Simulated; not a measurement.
# B₂H (doublet): wave-function methods side by side at distance B1–H3 = 1.177 Å, 6-31G, part 2 of 2

Gaussian basis; 6-31G, core rule «outside noble gas», up to 2 orbitals frozen. Earlier steps stand in the parts before.

## 11. CCSDTQ on UHF

in.yaml reads:

```yaml
crystal:
  periodic: [false, false, false]
  atoms:
    - {symbol: B, position_ang: [0.000000, 0.000000, 0.115089]}
    - {symbol: B, position_ang: [0.000000, 0.000000, -1.407623]}
    - {symbol: H, position_ang: [0.000000, 0.000000, 1.292533]}
basis:
  gaussian: {orbitals: 6-31G}
magnetization: {spin_polarized: true, initial_magnetization: 1}
correlation: {method: ccsdtq, electrons: outside_noble_gas}
```

The run is started by

```sh
dft run in.yaml --threads 1 --pin off --events-out ev --progress --plain --max-ram 2393MiB
```

Standard output:

```text
Functional definition: HF
  name "HF"
  cite "Fock, Z. Phys. 61, 126 (1930) doi:10.1007/BF01340294"
  parent pbe
  exchange = exact_x
  correlation = 0
436 factors; integrals over basis functions are off by at most 1.5e-7 eV
mean field evaluation 1: about -1351.2997 eV, gradient 8.0e0 eV
mean field evaluation 2: about -1351.3019 eV, gradient 8.0e0 eV
mean field evaluation 4: about -1352.1155 eV, gradient 1.1e0 eV
mean field evaluation 8: about -1352.1620 eV, gradient 4.5e-4 eV
mean field evaluation 16: about -1353.1336 eV, gradient 1.5e0 eV
mean field evaluation 32: about -1353.2555 eV, gradient 3.2e0 eV
mean field evaluation 64: about -1353.4379 eV, gradient 2.1e-1 eV
mean field evaluation 96: about -1350.1242 eV, gradient 5.2e0 eV
mean field evaluation 128: about -1353.4474 eV, gradient 2.3e-2 eV
mean field evaluation 160: about -1353.4456 eV, gradient 2.7e-2 eV
mean field evaluation 192: about -1352.8535 eV, gradient 1.5e-2 eV
mean field evaluation 224: about -1352.8524 eV, gradient 3.6e-2 eV
mean field evaluation 256: about -1350.6045 eV, gradient 2.1e-1 eV
mean field evaluation 288: about -1350.8587 eV, gradient 9.7e-4 eV
mean field evaluation 320: about -1353.4454 eV, gradient 1.2e-2 eV
mean field evaluation 352: about -1352.8072 eV, gradient 6.1e-1 eV
mean field evaluation 384: about -1352.8525 eV, gradient 1.3e-3 eV
mean field evaluation 416: about -1352.1620 eV, gradient 6.4e-3 eV
mean field evaluation 448: about -1347.0441 eV, gradient 1.2e1 eV
mean field evaluation 480: about -1350.7814 eV, gradient 6.6e-1 eV
mean field evaluation 512: about -1350.5620 eV, gradient 4.4e-1 eV
mean field evaluation 544: about -1350.6417 eV, gradient 4.5e-1 eV
mean field evaluation 576: about -1353.5791 eV, gradient 1.6e-3 eV
mean field evaluation 608: about -1352.1620 eV, gradient 1.1e-2 eV
mean field evaluation 640: about -1352.8525 eV, gradient 2.1e-3 eV
mean field evaluation 672: about -1350.2808 eV, gradient 2.3e0 eV
mean field evaluation 704: about -1350.6229 eV, gradient 3.1e-1 eV
mean field evaluation 736: about -1350.5761 eV, gradient 4.2e-1 eV
mean field evaluation 768: about -1350.5282 eV, gradient 8.1e-1 eV
mean field -1353.57913614 eV, -49.7431157644 hartree, gradient 2.4e-6 eV, S^2 1.752107; 19 other end points of the search recorded, 0 dependent functions left out
determinant -1353.57913614 eV, -49.7431157644 hartree, with singles and doubles -1356.12502746 eV, -49.8366755446 hartree
determinant -1353.44541891 eV, -49.7382017467 hartree, with singles and doubles -1356.14637532 eV, -49.8374600638 hartree
determinant -1352.85245105 eV, -49.7164105797 hartree, with singles and doubles -1355.43244882 eV, -49.8112237490 hartree
determinant -1352.16195785 eV, -49.6910354228 hartree, with singles and doubles -1354.84309550 eV, -49.7895654141 hartree
determinant -1350.85870902 eV, -49.6431419116 hartree, with singles and doubles -1354.06718558 eV, -49.7610512503 hartree
determinant -1353.57913614 eV, -49.7431157644 hartree, with singles and doubles -1356.31431687 eV, -49.8436318021 hartree
determinant -1353.44541891 eV, -49.7382017467 hartree, with singles and doubles -1356.30863439 eV, -49.8434229747 hartree
determinant -1352.85245105 eV, -49.7164105797 hartree, with singles and doubles -1355.44748694 eV, -49.8117763896 hartree
determinant -1352.16195785 eV, -49.6910354228 hartree, with singles and doubles -1354.84980223 eV, -49.7898118819 hartree
determinant -1350.85870902 eV, -49.6431419116 hartree, with singles and doubles -1354.11762004 eV, -49.7629046825 hartree
2 core orbitals not correlated: weight in the atoms' cores, before any rotation towards them, 1.000 or more for the frozen orbitals, at most 0.000 for the correlated occupied ones
reference -1353.57913614 eV, -49.7431157644 hartree; 4, 3 occupied and 14, 15 virtual orbitals, 436 factors
second order -1.71075200 eV of doubles, -0.00000000 eV of singles
cycle   1  -2.10416910 eV  change   -3.9e-1 eV  update   7.0e-2
cycle   2  -2.42855902 eV  change   -3.2e-1 eV  update   4.8e-2
cycle   3  -2.52890379 eV  change   -1.0e-1 eV  update   3.5e-2
cycle   4  -2.58197856 eV  change   -5.3e-2 eV  update   3.1e-2
cycle   5  -2.60763912 eV  change   -2.6e-2 eV  update   3.0e-2
cycle   6  -2.59414572 eV  change    1.3e-2 eV  update   3.0e-2
cycle   7  -2.34304799 eV  change    2.5e-1 eV  update   3.0e-2
cycle   8  -2.11571902 eV  change    2.3e-1 eV  update   2.4e-2
cycle   9  -2.12602054 eV  change   -1.0e-2 eV  update   1.3e-2
cycle  10  -2.01278421 eV  change    1.1e-1 eV  update   1.1e-2
cycle  11  -2.11358438 eV  change   -1.0e-1 eV  update   7.8e-3
cycle  12  -1.95757021 eV  change    1.6e-1 eV  update   8.4e-3
cycle  13  -1.96617882 eV  change   -8.6e-3 eV  update   1.1e-2
cycle  14  -1.90407266 eV  change    6.2e-2 eV  update   1.1e-2
cycle  15  -1.95445550 eV  change   -5.0e-2 eV  update   1.8e-2
cycle  16  -2.00553913 eV  change   -5.1e-2 eV  update   1.2e-2
cycle  17  -2.02485600 eV  change   -1.9e-2 eV  update   7.1e-3
cycle  18  -2.03011645 eV  change   -5.3e-3 eV  update   5.8e-3
cycle  19  -2.05471253 eV  change   -2.5e-2 eV  update   5.6e-3
cycle  20  -2.08788300 eV  change   -3.3e-2 eV  update   4.2e-3
cycle  21  -2.05978832 eV  change    2.8e-2 eV  update   2.6e-3
cycle  22  -2.08650391 eV  change   -2.7e-2 eV  update   3.4e-3
cycle  23  -2.09435843 eV  change   -7.9e-3 eV  update   1.6e-3
cycle  24  -2.09071258 eV  change    3.6e-3 eV  update   1.1e-3
cycle  25  -2.09130025 eV  change   -5.9e-4 eV  update   5.3e-4
cycle  26  -2.09215680 eV  change   -8.6e-4 eV  update   4.3e-4
cycle  27  -2.09193128 eV  change    2.3e-4 eV  update   2.3e-4
cycle  28  -2.09197799 eV  change   -4.7e-5 eV  update   1.3e-4
cycle  29  -2.09206437 eV  change   -8.6e-5 eV  update   6.9e-5
cycle  30  -2.09196392 eV  change    1.0e-4 eV  update   4.6e-5
cycle  31  -2.09192642 eV  change    3.8e-5 eV  update   2.7e-5
cycle  32  -2.09192304 eV  change    3.4e-6 eV  update   1.6e-5
cycle  33  -2.09192526 eV  change   -2.2e-6 eV  update   9.8e-6
cycle  34  -2.09192710 eV  change   -1.8e-6 eV  update   6.3e-6
cycle  35  -2.09192597 eV  change    1.1e-6 eV  update   3.5e-6
cycle  36  -2.09192590 eV  change    7.7e-8 eV  update   2.3e-6
cycle  37  -2.09192246 eV  change    3.4e-6 eV  update   2.0e-6
cycle  38  -2.09192089 eV  change    1.6e-6 eV  update   1.6e-6
cycle  39  -2.09192139 eV  change   -5.0e-7 eV  update   1.3e-6
cycle  40  -2.09192058 eV  change    8.1e-7 eV  update   1.1e-6
cycle  41  -2.09192082 eV  change   -2.4e-7 eV  update   1.2e-6
cycle   1  -2.09192081 eV  update   1.2e-6
cycle   2  -2.09192022 eV  change    5.9e-7 eV  update   1.2e-6
cycle   3  -2.09192266 eV  change   -2.4e-6 eV  update   1.2e-6
cycle   4  -2.09192891 eV  change   -6.3e-6 eV  update   1.1e-6
cycle   5  -2.09193028 eV  change   -1.4e-6 eV  update   7.8e-7
cycle   6  -2.09193113 eV  change   -8.4e-7 eV  update   5.7e-7
cycle   7  -2.09193121 eV  change   -8.0e-8 eV  update   3.5e-7
cycle   8  -2.09193122 eV  change   -8.3e-9 eV  update   1.8e-7
cycle   9  -2.09193126 eV  change   -4.8e-8 eV  update   1.2e-7
the amplitudes ended above the screening CCSD energy; trying again from the screening CCSD amplitudes
cycle   1  -2.73517989 eV  change    8.4e-7 eV  update   7.3e-2
cycle   2  -2.79850661 eV  change   -6.3e-2 eV  update   3.9e-2
cycle   3  -2.77562084 eV  change    2.3e-2 eV  update   3.1e-2
cycle   4  -2.74410257 eV  change    3.2e-2 eV  update   3.4e-2
cycle   5  -2.89507604 eV  change   -1.5e-1 eV  update   3.6e-2
cycle   6  -3.05506963 eV  change   -1.6e-1 eV  update   3.0e-2
cycle   7  -3.27993372 eV  change   -2.2e-1 eV  update   2.4e-2
cycle   8  -3.22820430 eV  change    5.2e-2 eV  update   1.2e-2
cycle   9  -3.33523852 eV  change   -1.1e-1 eV  update   9.9e-3
cycle  10  -3.32076626 eV  change    1.4e-2 eV  update   4.1e-3
cycle  11  -3.34134249 eV  change   -2.1e-2 eV  update   2.3e-3
cycle  12  -3.34290739 eV  change   -1.6e-3 eV  update   1.3e-3
cycle  13  -3.33688252 eV  change    6.0e-3 eV  update   9.2e-4
cycle  14  -3.33688612 eV  change   -3.6e-6 eV  update   4.2e-4
cycle  15  -3.33619147 eV  change    6.9e-4 eV  update   2.8e-4
cycle  16  -3.33551373 eV  change    6.8e-4 eV  update   2.1e-4
cycle  17  -3.33593346 eV  change   -4.2e-4 eV  update   1.7e-4
cycle  18  -3.33595459 eV  change   -2.1e-5 eV  update   1.3e-4
cycle  19  -3.33606828 eV  change   -1.1e-4 eV  update   9.5e-5
cycle  20  -3.33621211 eV  change   -1.4e-4 eV  update   6.0e-5
cycle  21  -3.33633488 eV  change   -1.2e-4 eV  update   4.1e-5
cycle  22  -3.33628994 eV  change    4.5e-5 eV  update   2.3e-5
cycle  23  -3.33625075 eV  change    3.9e-5 eV  update   1.5e-5
cycle  24  -3.33623729 eV  change    1.3e-5 eV  update   6.2e-6
cycle  25  -3.33624296 eV  change   -5.7e-6 eV  update   3.2e-6
cycle  26  -3.33624635 eV  change   -3.4e-6 eV  update   1.5e-6
cycle  27  -3.33624585 eV  change    5.0e-7 eV  update   8.7e-7
cycle  28  -3.33624576 eV  change    9.0e-8 eV  update   5.4e-7
WARN: the amplitudes ended 0.643 eV above the screening CCSD of this reference; a lower solution may exist
WARN: these amplitudes may be one of several solutions (largest doubles amplitude 0.99, level shift 0.00 eV)
Total energy: -1355.67106741 eV, -49.8199928204 hartree
```

Wall time 59 s (1 thread of Arm Neoverse V1, shared host).

From the report: ⟨S²⟩ of the determinant 1.752 (pure doublet: 0.75); correlation -2.0919 eV; T1 0.038; largest double amplitude 0.99. The determinant is far from a pure spin state, so its energy mixes those of several spin states (harmless only where they are near-degenerate, as at dissociation). The report flags that the cluster equations may have other roots.

## 12. CASSCF and MRCISD+Q, 3 electrons in 3 orbitals

Edit in.yaml of step 11 so:

```diff
@@ -8,3 +8,3 @@
   gaussian: {orbitals: 6-31G}
-magnetization: {spin_polarized: true, initial_magnetization: 1}
-correlation: {method: ccsdtq, electrons: outside_noble_gas}
+magnetization: {spin_polarized: false, initial_magnetization: 1}
+correlation: {method: fic_mrcisd_q, electrons: outside_noble_gas, active_space: {window: {electrons: 3, orbitals: 3}}}
```

The command is unchanged.

Standard output, shortened:

```text
Functional definition: HF
  name "HF"
  cite "Fock, Z. Phys. 61, 126 (1930) doi:10.1007/BF01340294"
  parent pbe
[...]
284 factors; integrals over basis functions are off by at most 2.3e-4 eV
[...]
mean field -1352.57990609 eV, -49.7063947371 hartree, gradient 1.9e-6 eV, S^2 0.750000; 7 other end points of the search recorded, 0 dependent functions left out
reference -1352.57990609 eV, -49.7063947371 hartree; 6, 5 occupied and 14, 15 virtual orbitals, 284 factors
[...]
state -1352.66706737 eV, -49.7095978553 hartree; corrected -1354.97375501 eV, -49.7943670624 hartree
state -1353.21463929 eV, -49.7297207521 hartree; corrected -1355.59499745 eV, -49.8171973008 hartree
the orbitals are reached from a further start. From the first start the search ends at -1353.37985904 eV, -49.7357924658 hartree
WARN: the results are in doubt because another end's mean lies 0.165 eV lower, and its corrected mean 0.064 eV higher
Total energy: -1355.59499745 eV, -49.8171973008 hartree
In doubt: another end's mean lies 0.165 eV lower, and its corrected mean 0.064 eV higher
```

Wall time 0.78 s (1 thread of Arm Neoverse V1, shared host).

From the report: 5 determinants; active occupations 1.00, 1.00, 1.00. Mind the lines of doubt at the end of the log.

## 13. CASSCF and NEVPT2, 3 electrons in 3 orbitals

Edit in.yaml of step 12 so:

```diff
@@ -9,2 +9,2 @@
 magnetization: {spin_polarized: false, initial_magnetization: 1}
-correlation: {method: fic_mrcisd_q, electrons: outside_noble_gas, active_space: {window: {electrons: 3, orbitals: 3}}}
+correlation: {method: sc_nevpt2, electrons: outside_noble_gas, active_space: {window: {electrons: 3, orbitals: 3}}}
```

The command is unchanged.

Standard output, shortened:

```text
Functional definition: HF
  name "HF"
  cite "Fock, Z. Phys. 61, 126 (1930) doi:10.1007/BF01340294"
  parent pbe
[...]
284 factors; integrals over basis functions are off by at most 2.3e-4 eV
[...]
mean field -1352.57990609 eV, -49.7063947371 hartree, gradient 1.9e-6 eV, S^2 0.750000; 7 other end points of the search recorded, 0 dependent functions left out
[...]
state -1353.21463929 eV, -49.7297207521 hartree; corrected -1354.81724800 eV, -49.7886155358 hartree
state -1353.37985904 eV, -49.7357924658 hartree; corrected -1354.95183735 eV, -49.7935616033 hartree
state -1352.66706737 eV, -49.7095978553 hartree
state -1352.66706737 eV, -49.7095978553 hartree; corrected -1354.16687788 eV, -49.7647148749 hartree
state -1353.37985904 eV, -49.7357924658 hartree; corrected -1354.95183735 eV, -49.7935616033 hartree
Total energy: -1354.95183735 eV, -49.7935616033 hartree
```

Run time: 0.48 s. Hardware: 1 thread of Arm Neoverse V1, shared host.

From the report: 5 determinants; active occupations 1.87, 1.00, 0.13.

## 14. CASSCF and MRCISD+Q, 7 electrons in 9 orbitals

Edit in.yaml of step 13 so:

```diff
@@ -9,2 +9,2 @@
 magnetization: {spin_polarized: false, initial_magnetization: 1}
-correlation: {method: sc_nevpt2, electrons: outside_noble_gas, active_space: {window: {electrons: 3, orbitals: 3}}}
+correlation: {method: fic_mrcisd_q, electrons: outside_noble_gas, active_space: {window: {electrons: 7, orbitals: 9}, shells: [{species: B, l: s, shell: 2}, {species: B, l: p, shell: 2}, {species: H, l: s, shell: 1}]}}
```

Same command.

Standard output, shortened:

```text
Functional definition: HF
  name "HF"
  cite "Fock, Z. Phys. 61, 126 (1930) doi:10.1007/BF01340294"
  parent pbe
[...]
436 factors; integrals over basis functions are off by at most 1.5e-7 eV
[...]
mean field -1352.57991334 eV, -49.7063950037 hartree, gradient 2.0e-6 eV, S^2 0.750000; 7 other end points of the search recorded, 0 dependent functions left out
[...]
contracted CI cycle   5: correlation -0.69214905 eV, -0.0254360083 hartree, residual 1.25e-2 eV
contracted CI cycle   6: correlation -0.69215178 eV, -0.0254361087 hartree, residual 2.90e-3 eV
contracted CI cycle   7: correlation -0.69215191 eV, -0.0254361137 hartree, residual 7.18e-4 eV
state -1354.96401374 eV, -49.7940090772 hartree; corrected -1355.66774257 eV, -49.8198706347 hartree
Total energy: -1355.66774257 eV, -49.8198706347 hartree
Checks for a lower state left out: starts, orbital_swaps
```

Wall time 6.5 s (1 thread of Arm Neoverse V1, shared host); peak memory 0.32 GiB.

From the report: 2,640 determinants; active occupations 1.98, 1.97, 1.00, 0.96, 0.96, 0.05, 0.05, 0.02, 0.01.

## 15. CASSCF and NEVPT2, 7 electrons in 9 orbitals

in.yaml reads:

```yaml
crystal:
  periodic: [false, false, false]
  atoms:
    - {symbol: B, position_ang: [0.000000, 0.000000, 0.115089]}
    - {symbol: B, position_ang: [0.000000, 0.000000, -1.407623]}
    - {symbol: H, position_ang: [0.000000, 0.000000, 1.292533]}
basis:
  gaussian: {orbitals: 6-31G}
magnetization: {spin_polarized: false, initial_magnetization: 1}
correlation: {method: sc_nevpt2, electrons: outside_noble_gas, active_space: {window: {electrons: 7, orbitals: 9}, shells: [{species: B, l: s, shell: 2}, {species: B, l: p, shell: 2}, {species: H, l: s, shell: 1}]}}
```

Same command.

Standard output, shortened:

```text
Functional definition: HF
  name "HF"
  cite "Fock, Z. Phys. 61, 126 (1930) doi:10.1007/BF01340294"
  parent pbe
[...]
436 factors; integrals over basis functions are off by at most 1.5e-7 eV
[...]
mean field -1352.57991334 eV, -49.7063950037 hartree, gradient 2.0e-6 eV, S^2 0.750000; 7 other end points of the search recorded, 0 dependent functions left out
reference -1352.57991334 eV, -49.7063950037 hartree; 6, 5 occupied and 14, 15 virtual orbitals, 436 factors
state -1354.96401374 eV, -49.7940090772 hartree
state -1354.96401374 eV, -49.7940090772 hartree; corrected -1355.45258560 eV, -49.8119637619 hartree
Total energy: -1355.45258560 eV, -49.8119637619 hartree
Checks for a lower state left out: starts, orbital_swaps
```

Wall time 3.9 s (1 thread of Arm Neoverse V1, shared host).

From the report: 2,640 determinants; active occupations 1.98, 1.97, 1.00, 0.96, 0.96, 0.05, 0.05, 0.02, 0.01.

## 16. Full CI

in.yaml reads:

```yaml
crystal:
  periodic: [false, false, false]
  atoms:
    - {symbol: B, position_ang: [0.000000, 0.000000, 0.115089]}
    - {symbol: B, position_ang: [0.000000, 0.000000, -1.407623]}
    - {symbol: H, position_ang: [0.000000, 0.000000, 1.292533]}
basis:
  gaussian: {orbitals: 6-31G}
magnetization: {spin_polarized: false, initial_magnetization: 1}
correlation: {method: fci, electrons: outside_noble_gas}
```

Launched as before.

Standard output, shortened:

```text
Functional definition: HF
  name "HF"
  cite "Fock, Z. Phys. 61, 126 (1930) doi:10.1007/BF01340294"
  parent pbe
[...]
436 factors; integrals over basis functions are off by at most 1.5e-7 eV
[...]
mean field -1352.57991334 eV, -49.7063950037 hartree, gradient 2.0e-6 eV, S^2 0.750000; 7 other end points of the search recorded, 0 dependent functions left out
[...]
unrestricted determinant -1353.57913614 eV, -49.7431157644 hartree, S^2 1.7521
2 core orbitals not correlated: weight in the atoms' cores, before any rotation towards them, 1.000 or more for the frozen orbitals, at most 0.000 for the correlated occupied ones
reference -1352.57991334 eV, -49.7063950037 hartree; 4, 3 occupied and 14, 15 virtual orbitals, 436 factors
state -1355.67214845 eV, -49.8200325481 hartree
Total energy: -1355.67214845 eV, -49.8200325481 hartree
```

It took 9 s on 1 thread of Arm Neoverse V1, shared host.

From the report: 625,600 determinants, symmetry A1.

## 17. Natural occupations

Natural occupations of the FCI state about the gap (report; correlated orbitals 1 to 10): 1.969, 1.962, 0.995, 0.950, 0.950, 0.056, 0.056, 0.025, 0.013, 0.006. The count of effectively unpaired electrons, Σ n²(2 − n)², is 3.03; a single determinant of this spin has 1.

## 18. Misses and costs

The yardstick is full CI for this spin, exact in this basis with these frozen cores. Rows without a time come out of other runs: HF, MP2 and CCSD of CCSD(T), CCSDT of CCSDT(Q), CASSCF and MRCISD of the multireference runs. The times of RCCSD(T), UCCSD(T) include forces.

Differences are taken before rounding.

| method | energy from the lowest RHF (meV) | from FCI (meV) | time |
| --- | --- | --- | --- |
| RHF | 0.0 | +3092.2 |  |
| UHF | -999.2 | +2093.0 |  |
| RMP2 | -2087.2 | +1005.0 |  |
| UMP2 | -2709.9 | +382.3 |  |
| CISD | -2725.3 | +366.9 | 0.6 s |
| RCCSD | -2870.7 | +221.6 |  |
| UCCSD | -3734.4 | -642.1 |  |
| RCCSD(T) | -2957.3 | +134.9 | 1.1 s |
| UCCSD(T) | -4078.2 | -985.9 | 2 s |
| BCCD(T) | -2955.7 | +136.6 | 1.1 s |
| RCCSDT | -3059.5 | +32.7 |  |
| UCCSDT | -3066.7 | +25.5 |  |
| CISDTQ | -3069.1 | +23.1 | 2.7 s |
| RCCSDT(Q) | -3094.0 | -1.7 | 3.5 s |
| UCCSDT(Q) | -3096.3 | -4.0 | 8.5 s |
| RCCSDTQ | -3090.7 | +1.5 | 24 s |
| UCCSDTQ | -3091.2 | +1.1 | 59 s |
| CASSCF valence | -2384.1 | +708.1 |  |
| NEVPT2 valence | -2872.7 | +219.6 | 3.9 s |
| MRCISD valence | -3076.3 | +16.0 |  |
| MRCISD+Q valence | -3087.8 | +4.4 | 6.5 s |
| FCI | -3092.2 | 0 | 9 s |

Among the levels timed on like hardware and quicker than the yardstick, those that no quicker one beats, quickest first: CISD (0.6 s, +366.9 meV); BCCD(T) (1.1 s, +136.6 meV); RCCSD(T) (1.1 s, +134.9 meV); CISDTQ (2.7 s, +23.1 meV); RCCSDT(Q) (3.5 s, -1.7 meV).

Not comparable, so not listed: CASSCF and MRCISD+Q, 3 electrons in 3 orbitals (they don't share determinant, frozen orbitals or solution with the rows shown, or repeat one).

Left out of the table: CASSCF pair, NEVPT2 pair (the active space lost an orbital or holds another state than full CI finds).

The program flags UCCSD(T), RCCSDT(Q), UCCSDT(Q), RCCSDTQ, UCCSDTQ as in doubt (see the logs), so those rows may rest on another solution; read them beside their warnings.

## 19. Outcome

What follows sums up all 2 parts.

```
                         quantity                                                                                             value
         FCI below the RHF energy                                                                                        -3.0922 eV
                    RMP2 from FCI                                                                                       +1005.0 meV
                    UMP2 from FCI                                                                                        +382.3 meV
                   RCCSD from FCI                                                                                        +221.6 meV
                RCCSD(T) from FCI                                                                                        +134.9 meV
                UCCSD(T) from FCI                                                                                        -985.9 meV
               RCCSDT(Q) from FCI                                                                                          -1.7 meV
               UCCSDT(Q) from FCI                                                                                          -4.0 meV
          NEVPT2 valence from FCI                                                                                        +219.6 meV
        MRCISD+Q valence from FCI                                                                                          +4.4 meV
levels within 1 kcal/mol (43 meV)  RCCSDT, UCCSDT, CISDTQ, RCCSDT(Q), UCCSDT(Q), RCCSDTQ, UCCSDTQ, MRCISD valence, MRCISD+Q valence
                    T1 diagnostic                                                                                             0.029
   effectively unpaired electrons                                                                                              3.03
```

RCCSD(T) lands +134.9 meV from the yardstick (4.4 % of the correlation energy). CCSD(T) misses by +134.9 meV on the restricted determinant and by -985.9 meV on the unrestricted one; the two need not hold the same state or core. With 3.0 effectively unpaired electrons against 1 the state is strongly multireference. Of the multireference levels listed MRCISD+Q valence comes nearest in total energy (+4.4 meV), which doesn't show that its space is the better one. These misses are within one basis, not against nature; the frozen cores of restricted and unrestricted runs differ, which can shift their rows.

RCCSDT(Q) reaches 1.7 meV from the reference in 3.5 s, where FCI took 9 s; the quickest level in the cost chart, CISD, takes 0.6 s and misses by 366.9 meV.
